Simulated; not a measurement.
InSb (zinc blende, F-43m), DFT-LDA with PAW potentials, all energies at zero smearing, with the estimated change up to a 700 eV cutoff added, with one set of potentials and settings (totals compare only within such a set). Cell of 2 atoms (1 Sb, 1 In): -11793.161 eV.

| element | reference phase | E (eV/atom) |
|---|---|---|
| Sb | R-3m, 2 atoms in the cell | -6335.8223 |
| In | I4/mmm, 1 atoms in the cell | -5457.1653 |

Formation energy per atom, worked out: (-11793.161 − 1×(-6335.8223) − 1×(-5457.1653))/2 = -0.087 eV/atom (-8 kJ per mol of atoms), at 0 K, without zero-point energy or fitted corrections.

Measured, for comparison: ΔH_f (eV/atom) -0.16 [room temperature; 298 K; as given in Yubo Zhang, Daniil A. Kitchaev, Julia Yang et al., npj Computational Materials (2018), doi:10.1038/s41524-018-0065-z] against -0.09. The calculation is for a static lattice.

The cell was relaxed with LDA under the symmetry of its start; phonons on a q-mesh show no instability. The references are the lowest solids computed at this level, not always the standard phases. Spin–orbit coupling is left out wherever it is not named.

Potentials: the later of the program's two PAW sets.
